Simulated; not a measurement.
**Data sheet: MnPt (DFT)**

MnPt:
```xyz
4
Lattice="3.8927 0.0000 0.0000 0.0000 3.8927 0.0000 0.0000 0.0000 3.6829" Properties=species:S:1:pos:R:3 pbc="T T T"
Mn     0.0000     0.0000     0.0000
Mn     1.9464     1.9464     0.0000
Pt     1.9464     0.0000     1.8414
Pt     0.0000     1.9464     1.8414
```
The run is spin-polarised; directions of the spins, atom by atom: ↑ ↓ 0 0.

Space group P4/mmm (No. 123), L1₀ or tetragonal B2; conventional cell a = 2.753 Å, b = 2.753 Å, c = 3.683 Å, α = 90.00°, β = 90.00°, γ = 90.00°.

Method: PBEsol in a plane-wave PAW code. Geometry: relaxed at this level of theory. Other levels are named where they apply.

Cell and energy:

- Volume per atom: 13.95 Å³
- Density: 14.88 g/cm³
- Formation energy from the elements (no fitted shifts): -0.38 eV/atom

Electronic structure:

Electronic character: metallic (no gap)
Density of states at the Fermi level: 0.13 states/eV per atom (mean over ±0.08 eV)

Magnetism:

- Magnetic order = antiferromagnetic
- Net moment = 0.00 μB per atom

Mechanics:

- Bulk modulus (Birch–Murnaghan fit): 204 GPa
- Pressure derivative B′: 5.1

Measured values beside these (the calculation is for a static lattice, so differences also hold thermal and zero-point effects unless the basis says static lattice):

| quantity | measured | PBEsol | basis and source |
|---|---|---|---|
| ΔH_f (eV/atom) | -0.56 | -0.38 | room temperature; 298 K; as given in Amanda Wang, Ryan Kingsbury, Matthew McDermott et al., Scientific Reports (2021), doi:10.1038/s41598-021-94550-5 |

The start of the workflow was typed in or built on a structure type; the Crystallography Open Database files this formula in space group No. 123, but the cells were not matched. Its standing as an ambient phase is unchecked. The cell was relaxed with PBEsol under the symmetry of its start, as lowered by the spin order; whether a distortion lowers the energy is not shown. Magnetic state: antiferromagnetic, chosen from 5 collinear starts compared on coarse meshes (ties went to the first, and starts can fall back to one state), not a proven ground state. Point labels and valley counts follow the cell and symmetry of the run, lower than the named group. Axis ratios of metals converge slowly with the k-mesh, so a and c are less sure than the volume. The references are the lowest solids computed at this level, not always the standard phases. Scalar-relativistic: spin–orbit coupling is off unless named, which matters more the heavier the elements.

Potentials: the later of the program's two PAW sets.
